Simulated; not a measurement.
**AlClO (triplet): PBE, revPBE, r2SCAN, PBE0, B3LYP over vertical spin and charge gaps and displaced geometries, cc-pVDZ**

How well do these functionals follow the top wave-function level for AlClO (triplet) over vertical spin and charge gaps and displaced geometries?

The runs use an electronic-structure code, Gaussian basis; cc-pVDZ, all electrons in the functionals.

To be run: PBE, revPBE, r2SCAN, PBE0, B3LYP, at charge 0, triplet; charge 0, singlet; charge 0, quintet; charge 1, doublet; charge 1, quartet; displaced geometry v1; displaced geometry v2 (not every functional at every point).

36 further runs of the same task are left out: 11 for a known fault of the program, 12 that didn't finish, 13 set aside as unsound or not needed.

## Step 1: The geometry

The geometry is a PBE0/def2-TZVP stationary point (not a proven minimum).

3 atoms, charge 0, spin multiplicity 3.

Atoms are counted from 1 here; the program's logs count them from 0.

Bond lengths: Al1–O2 1.750 Å, Al1–Cl3 2.102 Å. Angles: O2–Al1–Cl3 112.3°.

No dispersion term is added. B3LYP takes the VWN-RPA correlation.

The geometry shown and the zero of energy belong to the point charge 0, triplet. The yardstick, UCCSDT(Q), and other wave-function levels (R restricted, U unrestricted, valence and pair active spaces) come from earlier runs.

## Step 2: PBE, charge 0, triplet

The input, in.yaml:

```yaml
crystal:
  periodic: [false, false, false]
  atoms:
    - {symbol: Al, position_ang: [0.000000, -0.618067, 0.625527]}
    - {symbol: O, position_ang: [0.000000, 0.622582, 1.860209]}
    - {symbol: Cl, position_ang: [0.000000, 0.189419, -1.315542]}
basis:
  gaussian: {orbitals: cc-pVDZ}
magnetization: {spin_polarized: true, initial_magnetization: 2}
hamiltonian: {xc: {name: PBE}}
output: {orbitals: {seedname: orbitals}}
```

On the command line:

```
$ dft run in.yaml --threads 1 --pin off --events-out ev --progress --plain --max-ram 2393MiB
```

The log of the run, cut to the lines that bear on the results:

```text
Functional definition: PBE
  name "PBE"
  cite "Perdew, Burke & Ernzerhof, Phys. Rev. Lett. 77, 3865 (1996) doi:10.1103/PhysRevLett.77.3865"
  parent pbe
[...]
503 factors; integrals over basis functions are off by at most 4.2e-4 eV
[...]
mean field -21155.19374493 eV, -777.4390306207 hartree, gradient 9.0e-6 eV, S^2 2.003233; 6 other end points of the search recorded, 0 dependent functions left out
reference -21155.19377788 eV, -777.4390318318 hartree; 20, 18 occupied and 30, 32 virtual orbitals, 503 factors
Total energy: -21155.19377788 eV, -777.4390318318 hartree
```

Run time: 10 s. Hardware: 1 thread of Intel Xeon at 2.50GHz, shared host.

From the report: ⟨S²⟩ of the determinant 2.003 (pure triplet: 2.00).

## Step 3: PBE, charge 0, singlet

in.yaml, as its differences from that of step 2:

```diff
@@ -8,3 +8,3 @@
   gaussian: {orbitals: cc-pVDZ}
-magnetization: {spin_polarized: true, initial_magnetization: 2}
+magnetization: {spin_polarized: true, initial_magnetization: 0}
 hamiltonian: {xc: {name: PBE}}
```

The command is unchanged.

The log of the run, cut to the lines that bear on the results:

```text
Functional definition: PBE
  name "PBE"
  cite "Perdew, Burke & Ernzerhof, Phys. Rev. Lett. 77, 3865 (1996) doi:10.1103/PhysRevLett.77.3865"
  parent pbe
[...]
503 factors; integrals over basis functions are off by at most 4.2e-4 eV
[...]
mean field -21155.86885878 eV, -777.4638405971 hartree, gradient 9.2e-6 eV, S^2 0.311232; 9 other end points of the search recorded, 0 dependent functions left out
reference -21155.86889223 eV, -777.4638418264 hartree; 19, 19 occupied and 31, 31 virtual orbitals, 503 factors
Total energy: -21155.86889223 eV, -777.4638418264 hartree
```

Run time: 14 s. Hardware: 1 thread of Intel Xeon at 2.50GHz, shared host.

From the report: ⟨S²⟩ of the determinant 0.311 (pure singlet: 0.00).

From charge 0, triplet: -0.675 eV.

## Step 4: PBE, charge 0, quintet

in.yaml, as its differences from that of step 3:

```diff
@@ -8,3 +8,3 @@
   gaussian: {orbitals: cc-pVDZ}
-magnetization: {spin_polarized: true, initial_magnetization: 0}
+magnetization: {spin_polarized: true, initial_magnetization: 4}
 hamiltonian: {xc: {name: PBE}}
```

Same command.

The log of the run, cut to the lines that bear on the results:

```text
Functional definition: PBE
  name "PBE"
  cite "Perdew, Burke & Ernzerhof, Phys. Rev. Lett. 77, 3865 (1996) doi:10.1103/PhysRevLett.77.3865"
  parent pbe
[...]
503 factors; integrals over basis functions are off by at most 4.2e-4 eV
[...]
mean field -21149.73769739 eV, -777.2385245721 hartree, gradient 7.7e-6 eV, S^2 6.004293; 14 other end points of the search recorded, 0 dependent functions left out
reference -21149.73773455 eV, -777.2385259376 hartree; 21, 17 occupied and 29, 33 virtual orbitals, 503 factors
Total energy: -21149.73773455 eV, -777.2385259376 hartree
```

Wall time 21 s (1 thread of Intel Xeon at 2.50GHz, shared host).

From the report: ⟨S²⟩ of the determinant 6.004 (pure quintet: 6.00).

From charge 0, triplet: +5.456 eV.

## Step 5: PBE, charge 1, doublet

in.yaml, as its differences from that of step 4:

```diff
@@ -8,3 +8,4 @@
   gaussian: {orbitals: cc-pVDZ}
-magnetization: {spin_polarized: true, initial_magnetization: 4}
+total_charge: 1
+magnetization: {spin_polarized: true, initial_magnetization: 1}
 hamiltonian: {xc: {name: PBE}}
```

Same command.

The log of the run, cut to the lines that bear on the results:

```text
Functional definition: PBE
  name "PBE"
  cite "Perdew, Burke & Ernzerhof, Phys. Rev. Lett. 77, 3865 (1996) doi:10.1103/PhysRevLett.77.3865"
  parent pbe
[...]
503 factors; integrals over basis functions are off by at most 4.2e-4 eV
[...]
mean field -21146.27187955 eV, -777.1111581154 hartree, gradient 7.0e-6 eV, S^2 0.761926; 7 other end points of the search recorded, 0 dependent functions left out
reference -21146.27191263 eV, -777.1111593311 hartree; 19, 18 occupied and 31, 32 virtual orbitals, 503 factors
Total energy: -21146.27191263 eV, -777.1111593311 hartree
```

It took 15 s on 1 thread of Intel Xeon at 2.50GHz, shared host.

From the report: ⟨S²⟩ of the determinant 0.762 (pure doublet: 0.75).

From charge 0, triplet: +8.922 eV.

## Step 6: PBE, charge 1, quartet

in.yaml, as its differences from that of step 5:

```diff
@@ -9,3 +9,3 @@
 total_charge: 1
-magnetization: {spin_polarized: true, initial_magnetization: 1}
+magnetization: {spin_polarized: true, initial_magnetization: 3}
 hamiltonian: {xc: {name: PBE}}
```

Same command.

The log of the run, cut to the lines that bear on the results:

```text
Functional definition: PBE
  name "PBE"
  cite "Perdew, Burke & Ernzerhof, Phys. Rev. Lett. 77, 3865 (1996) doi:10.1103/PhysRevLett.77.3865"
  parent pbe
[...]
503 factors; integrals over basis functions are off by at most 4.2e-4 eV
[...]
mean field -21144.13812089 eV, -777.0327439310 hartree, gradient 6.5e-6 eV, S^2 3.756012; 12 other end points of the search recorded, 0 dependent functions left out
reference -21144.13815381 eV, -777.0327451408 hartree; 20, 17 occupied and 30, 33 virtual orbitals, 503 factors
Total energy: -21144.13815381 eV, -777.0327451408 hartree
```

Run time: 17 s. Hardware: 1 thread of Intel Xeon at 2.50GHz, shared host.

From the report: ⟨S²⟩ of the determinant 3.756 (pure quartet: 3.75).

From charge 0, triplet: +11.056 eV.

## Step 7: PBE, displaced geometry v1

The input, in.yaml:

```yaml
crystal:
  periodic: [false, false, false]
  atoms:
    - {symbol: Al, position_ang: [-0.021134, -0.634286, 0.652105]}
    - {symbol: O, position_ang: [-0.021967, 0.590220, 1.875634]}
    - {symbol: Cl, position_ang: [0.025997, 0.216367, -1.342730]}
basis:
  gaussian: {orbitals: cc-pVDZ}
magnetization: {spin_polarized: true, initial_magnetization: 2}
hamiltonian: {xc: {name: PBE}}
output: {orbitals: {seedname: orbitals}}
```

The command is unchanged.

The log of the run, cut to the lines that bear on the results:

```text
Functional definition: PBE
  name "PBE"
  cite "Perdew, Burke & Ernzerhof, Phys. Rev. Lett. 77, 3865 (1996) doi:10.1103/PhysRevLett.77.3865"
  parent pbe
[...]
503 factors; integrals over basis functions are off by at most 4.1e-4 eV
[...]
mean field -21155.19961448 eV, -777.4392463228 hartree, gradient 4.4e-6 eV, S^2 2.003325; 7 other end points of the search recorded, 0 dependent functions left out
reference -21155.19964758 eV, -777.4392475394 hartree; 20, 18 occupied and 30, 32 virtual orbitals, 503 factors
Total energy: -21155.19964758 eV, -777.4392475394 hartree
```

It took 10 s on 1 thread of Intel Xeon at 2.50GHz, shared host.

From the report: ⟨S²⟩ of the determinant 2.003 (pure triplet: 2.00).

From charge 0, triplet: -0.006 eV.

## Step 8: PBE, displaced geometry v2

The input, in.yaml:

```yaml
crystal:
  periodic: [false, false, false]
  atoms:
    - {symbol: Al, position_ang: [0.073524, -0.608904, 0.621619]}
    - {symbol: O, position_ang: [-0.091351, 0.640118, 1.867895]}
    - {symbol: Cl, position_ang: [-0.014730, 0.174532, -1.316036]}
basis:
  gaussian: {orbitals: cc-pVDZ}
magnetization: {spin_polarized: true, initial_magnetization: 2}
hamiltonian: {xc: {name: PBE}}
output: {orbitals: {seedname: orbitals}}
```

The command is unchanged.

The log of the run, cut to the lines that bear on the results:

```text
Functional definition: PBE
  name "PBE"
  cite "Perdew, Burke & Ernzerhof, Phys. Rev. Lett. 77, 3865 (1996) doi:10.1103/PhysRevLett.77.3865"
  parent pbe
[...]
503 factors; integrals over basis functions are off by at most 4.2e-4 eV
[...]
mean field -21155.20059878 eV, -777.4392824953 hartree, gradient 8.9e-7 eV, S^2 2.003308; 5 other end points of the search recorded, 0 dependent functions left out
reference -21155.20063153 eV, -777.4392836985 hartree; 20, 18 occupied and 30, 32 virtual orbitals, 503 factors
Total energy: -21155.20063153 eV, -777.4392836985 hartree
```

It took 9.5 s on 1 thread of Intel Xeon at 2.50GHz, shared host.

From the report: ⟨S²⟩ of the determinant 2.003 (pure triplet: 2.00).

From charge 0, triplet: -0.007 eV.

## Step 9: revPBE, charge 0, triplet

The input, in.yaml:

```yaml
crystal:
  periodic: [false, false, false]
  atoms:
    - {symbol: Al, position_ang: [0.000000, -0.618067, 0.625527]}
    - {symbol: O, position_ang: [0.000000, 0.622582, 1.860209]}
    - {symbol: Cl, position_ang: [0.000000, 0.189419, -1.315542]}
basis:
  gaussian: {orbitals: cc-pVDZ}
magnetization: {spin_polarized: true, initial_magnetization: 2}
hamiltonian: {xc: {name: revPBE}}
```

The command is unchanged.

The log of the run, cut to the lines that bear on the results:

```text
Functional definition: revPBE
  name "revPBE"
  cite "Zhang & Yang, Phys. Rev. Lett. 80, 890 (1998) doi:10.1103/PhysRevLett.80.890"
  cite "Perdew, Burke & Ernzerhof, Phys. Rev. Lett. 77, 3865 (1996) doi:10.1103/PhysRevLett.77.3865"
[...]
503 factors; integrals over basis functions are off by at most 4.2e-4 eV
[...]
mean field -21161.81179552 eV, -777.6822394942 hartree, gradient 7.4e-6 eV, S^2 2.003504; 5 other end points of the search recorded, 0 dependent functions left out
reference -21161.81183651 eV, -777.6822410005 hartree; 20, 18 occupied and 30, 32 virtual orbitals, 503 factors
Total energy: -21161.81183651 eV, -777.6822410005 hartree
```

It took 8 s on 1 thread of Intel Xeon at 2.50GHz, shared host.

From the report: ⟨S²⟩ of the determinant 2.004 (pure triplet: 2.00).

## Step 10: revPBE, charge 0, singlet

in.yaml, as its differences from that of step 9:

```diff
@@ -8,3 +8,3 @@
   gaussian: {orbitals: cc-pVDZ}
-magnetization: {spin_polarized: true, initial_magnetization: 2}
+magnetization: {spin_polarized: true, initial_magnetization: 0}
 hamiltonian: {xc: {name: revPBE}}
```

Launched as before.

The log of the run, cut to the lines that bear on the results:

```text
Functional definition: revPBE
  name "revPBE"
  cite "Zhang & Yang, Phys. Rev. Lett. 80, 890 (1998) doi:10.1103/PhysRevLett.80.890"
  cite "Perdew, Burke & Ernzerhof, Phys. Rev. Lett. 77, 3865 (1996) doi:10.1103/PhysRevLett.77.3865"
[...]
503 factors; integrals over basis functions are off by at most 4.2e-4 eV
[...]
mean field -21162.44288152 eV, -777.7054314767 hartree, gradient 3.3e-5 eV, S^2 0.352642; 11 other end points of the search recorded, 0 dependent functions left out
reference -21162.44292316 eV, -777.7054330070 hartree; 19, 19 occupied and 31, 31 virtual orbitals, 503 factors
Total energy: -21162.44292316 eV, -777.7054330070 hartree
```

It took 16 s on 1 thread of Intel Xeon at 2.50GHz, shared host.

From the report: ⟨S²⟩ of the determinant 0.353 (pure singlet: 0.00).

From charge 0, triplet: -0.631 eV.

## Step 11: r2SCAN, charge 0, triplet

in.yaml, as its differences from that of step 10:

```diff
@@ -8,3 +8,4 @@
   gaussian: {orbitals: cc-pVDZ}
-magnetization: {spin_polarized: true, initial_magnetization: 0}
-hamiltonian: {xc: {name: revPBE}}
+magnetization: {spin_polarized: true, initial_magnetization: 2}
+hamiltonian: {xc: {name: r2SCAN}}
+output: {forces: true}
```

Launched as before.

The log of the run:

```text
Functional definition: r2SCAN
  name "r2SCAN"
  cite "Furness, Kaplan, Ning, Perdew & Sun, J. Phys. Chem. Lett. 11, 8208 (2020) doi:10.1021/acs.jpclett.0c02405"
  cite "Furness, Kaplan, Ning, Perdew & Sun, J. Phys. Chem. Lett. 11, 9248 (2020) doi:10.1021/acs.jpclett.0c03077"
  parent r2scan
  parameter k0 = 0.174
  parameter k1 = 0.065
  parameter a1 = 4.9479
  exchange = r2scan_x(k0 = k0, k1 = k1, a1 = a1)
  correlation = r2scan_c
503 factors; integrals over basis functions are off by at most 4.2e-4 eV
mean field evaluation 1: about -21147.8554 eV, gradient 5.2e1 eV
mean field evaluation 2: about -20941.9309 eV, gradient 1.3e2 eV
mean field evaluation 4: about -21162.9552 eV, gradient 1.2e1 eV
mean field evaluation 8: about -21163.8183 eV, gradient 6.6e-2 eV
mean field evaluation 16: about -21163.8195 eV, gradient 1.9e-4 eV
mean field -21163.81946645 eV, -777.7560200401 hartree, gradient 7.5e-6 eV, S^2 2.005740; 1 other end points of the search recorded, 0 dependent functions left out
the calculation of the forces begins
reference -21163.81947928 eV, -777.7560205115 hartree; 20, 18 occupied and 30, 32 virtual orbitals, 503 factors
Total energy: -21163.81947928 eV, -777.7560205115 hartree
Atom 0 at     0.000000    -0.618067     0.625527 Å, force     0.000000    -0.987450    -0.057079 eV/Å
Atom 1 at     0.000000     0.622582     1.860209 Å, force    -0.000000     0.702348     0.617969 eV/Å
Atom 2 at     0.000000     0.189419    -1.315542 Å, force    -0.000000     0.285102    -0.560889 eV/Å
Dipole moment:    -0.000000    -0.401703     0.059439 e Å
```

Run time: 9.5 s. Hardware: 1 thread of Intel Xeon at 2.50GHz, shared host.

From the report: ⟨S²⟩ of the determinant 2.006 (pure triplet: 2.00).

## Step 12: r2SCAN, charge 0, singlet

in.yaml, as its differences from that of step 11:

```diff
@@ -8,3 +8,3 @@
   gaussian: {orbitals: cc-pVDZ}
-magnetization: {spin_polarized: true, initial_magnetization: 2}
+magnetization: {spin_polarized: true, initial_magnetization: 0}
 hamiltonian: {xc: {name: r2SCAN}}
```

Launched as before.

The log of the run:

```text
Functional definition: r2SCAN
  name "r2SCAN"
  cite "Furness, Kaplan, Ning, Perdew & Sun, J. Phys. Chem. Lett. 11, 8208 (2020) doi:10.1021/acs.jpclett.0c02405"
  cite "Furness, Kaplan, Ning, Perdew & Sun, J. Phys. Chem. Lett. 11, 9248 (2020) doi:10.1021/acs.jpclett.0c03077"
  parent r2scan
  parameter k0 = 0.174
  parameter k1 = 0.065
  parameter a1 = 4.9479
  exchange = r2scan_x(k0 = k0, k1 = k1, a1 = a1)
  correlation = r2scan_c
503 factors; integrals over basis functions are off by at most 4.2e-4 eV
mean field evaluation 1: about -21151.1342 eV, gradient 5.1e1 eV
mean field evaluation 2: about -20944.7500 eV, gradient 1.3e2 eV
mean field evaluation 4: about -21160.4584 eV, gradient 2.6e1 eV
mean field evaluation 8: about -21164.0330 eV, gradient 5.2e-1 eV
mean field evaluation 16: about -21164.0340 eV, gradient 3.2e-5 eV
mean field evaluation 32: about -21164.2441 eV, gradient 2.5e-2 eV
mean field evaluation 64: about -21164.2403 eV, gradient 2.6e-1 eV
mean field evaluation 96: about -21163.5003 eV, gradient 6.1e-1 eV
mean field -21164.24416807 eV, -777.7716275366 hartree, gradient 1.3e-5 eV, S^2 0.585071; 12 other end points of the search recorded, 0 dependent functions left out
the calculation of the forces begins
reference -21164.24418120 eV, -777.7716280190 hartree; 19, 19 occupied and 31, 31 virtual orbitals, 503 factors
Total energy: -21164.24418120 eV, -777.7716280190 hartree
Atom 0 at     0.000000    -0.618067     0.625527 Å, force    -0.000000     1.723929     1.048198 eV/Å
Atom 1 at     0.000000     0.622582     1.860209 Å, force    -0.000000    -1.377736    -0.421727 eV/Å
Atom 2 at     0.000000     0.189419    -1.315542 Å, force     0.000000    -0.346193    -0.626472 eV/Å
Dipole moment:    -0.000000    -0.674527    -0.188987 e Å
```

Wall time 33 s (1 thread of Intel Xeon at 2.50GHz, shared host).

From the report: ⟨S²⟩ of the determinant 0.585 (pure singlet: 0.00). The determinant is far from a pure spin state, so its energy mixes those of several spin states (harmless only where they are near-degenerate, as at dissociation).

From charge 0, triplet: -0.425 eV.

## Step 13: r2SCAN, charge 0, quintet

in.yaml, as its differences from that of step 12:

```diff
@@ -8,4 +8,3 @@
   gaussian: {orbitals: cc-pVDZ}
-magnetization: {spin_polarized: true, initial_magnetization: 0}
+magnetization: {spin_polarized: true, initial_magnetization: 4}
 hamiltonian: {xc: {name: r2SCAN}}
-output: {forces: true}
```

Launched as before.

The log of the run, cut to the lines that bear on the results:

```text
Functional definition: r2SCAN
  name "r2SCAN"
  cite "Furness, Kaplan, Ning, Perdew & Sun, J. Phys. Chem. Lett. 11, 8208 (2020) doi:10.1021/acs.jpclett.0c02405"
  cite "Furness, Kaplan, Ning, Perdew & Sun, J. Phys. Chem. Lett. 11, 9248 (2020) doi:10.1021/acs.jpclett.0c03077"
  parent r2scan
[...]
503 factors; integrals over basis functions are off by at most 4.2e-4 eV
[...]
mean field -21158.27319651 eV, -777.5521983791 hartree, gradient 8.6e-6 eV, S^2 6.009609; 13 other end points of the search recorded, 0 dependent functions left out
reference -21158.27321042 eV, -777.5521988904 hartree; 21, 17 occupied and 29, 33 virtual orbitals, 503 factors
Total energy: -21158.27321042 eV, -777.5521988904 hartree
```

It took 42 s on 1 thread of Intel Xeon at 2.50GHz, shared host.

From the report: ⟨S²⟩ of the determinant 6.010 (pure quintet: 6.00).

From charge 0, triplet: +5.546 eV.

## Step 14: r2SCAN, charge 1, doublet

in.yaml, as its differences from that of step 13:

```diff
@@ -8,3 +8,4 @@
   gaussian: {orbitals: cc-pVDZ}
-magnetization: {spin_polarized: true, initial_magnetization: 4}
+total_charge: 1
+magnetization: {spin_polarized: true, initial_magnetization: 1}
 hamiltonian: {xc: {name: r2SCAN}}
```

Launched as before.

The log of the run, cut to the lines that bear on the results:

```text
Functional definition: r2SCAN
  name "r2SCAN"
  cite "Furness, Kaplan, Ning, Perdew & Sun, J. Phys. Chem. Lett. 11, 8208 (2020) doi:10.1021/acs.jpclett.0c02405"
  cite "Furness, Kaplan, Ning, Perdew & Sun, J. Phys. Chem. Lett. 11, 9248 (2020) doi:10.1021/acs.jpclett.0c03077"
  parent r2scan
[...]
503 factors; integrals over basis functions are off by at most 4.2e-4 eV
[...]
mean field -21154.64431540 eV, -777.4188394579 hartree, gradient 4.7e-6 eV, S^2 0.766975; 4 other end points of the search recorded, 0 dependent functions left out
reference -21154.64432831 eV, -777.4188399326 hartree; 19, 18 occupied and 31, 32 virtual orbitals, 503 factors
Total energy: -21154.64432831 eV, -777.4188399326 hartree
```

Wall time 17 s (1 thread of Intel Xeon at 2.50GHz, shared host).

From the report: ⟨S²⟩ of the determinant 0.767 (pure doublet: 0.75).

From charge 0, triplet: +9.175 eV.

## Step 15: r2SCAN, charge 1, quartet

in.yaml, as its differences from that of step 14:

```diff
@@ -9,3 +9,3 @@
 total_charge: 1
-magnetization: {spin_polarized: true, initial_magnetization: 1}
+magnetization: {spin_polarized: true, initial_magnetization: 3}
 hamiltonian: {xc: {name: r2SCAN}}
```

Launched as before.

The log of the run, cut to the lines that bear on the results:

```text
Functional definition: r2SCAN
  name "r2SCAN"
  cite "Furness, Kaplan, Ning, Perdew & Sun, J. Phys. Chem. Lett. 11, 8208 (2020) doi:10.1021/acs.jpclett.0c02405"
  cite "Furness, Kaplan, Ning, Perdew & Sun, J. Phys. Chem. Lett. 11, 9248 (2020) doi:10.1021/acs.jpclett.0c03077"
  parent r2scan
[...]
503 factors; integrals over basis functions are off by at most 4.2e-4 eV
[...]
mean field -21152.51635578 eV, -777.3406383844 hartree, gradient 8.5e-6 eV, S^2 3.761404; 15 other end points of the search recorded, 0 dependent functions left out
reference -21152.51636799 eV, -777.3406388332 hartree; 20, 17 occupied and 30, 33 virtual orbitals, 503 factors
Total energy: -21152.51636799 eV, -777.3406388332 hartree
```

Wall time 45 s (1 thread of Intel Xeon at 2.50GHz, shared host).

From the report: ⟨S²⟩ of the determinant 3.761 (pure quartet: 3.75).

From charge 0, triplet: +11.303 eV.

(Part 1 of 3 ends here.)
